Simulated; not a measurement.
Results of PBEsol (plane waves, PAW) for chalcopyrite AgAlS₂.

Settings: plane-wave cutoff 520 eV, 8×8×8 k mesh, Fermi–Dirac smearing 0.01 eV, no spin polarisation, scalar-relativistic PAW data made under PBE.

Shape and atoms are relaxed at each volume.

The direct gap at Γ against volume; x = 100 ln(V/20.682 Å³). One gap is withheld.

| V (Å³/atom) | x | gap (eV) |
|---|---|---|
| 19.855 | -4.08 | ? |
| 20.269 | -2.02 | 1.886 |
| 20.682 | 0.00 | 1.817 |
| 21.096 | 1.98 | 1.752 |
| 21.509 | 3.92 | 1.691 |

Task: Fit a straight line to the rows shown, give the volume deformation potential and predict the withheld gap.

Result: Means of the 4 rows: x̄ = 0.970, ȳ = 1.7865 eV. Σ(x − x̄)(y − ȳ) = -0.6437 and Σ(x − x̄)² = 19.604, so the slope is -0.0328 eV per unit of x, and dE_g/d ln V = -3.3 eV. At x = -4.08: 1.7865 + (-0.0328) × (-4.08 − (0.970)) = 1.952 eV. The run gives 1.958 eV, 0.006 eV above the line, as the curve bends the same way over all rows.

Measured, for comparison: band gap 3.6 eV (temperature not stated, no zero-point or thermal correction, direct or pseudo-direct at Γ; as tabulated in Ghosh et al. (2024), arXiv:2401.16805).

Spin–orbit coupling is not included.

The program is a quantum-chemistry and plane-wave code.
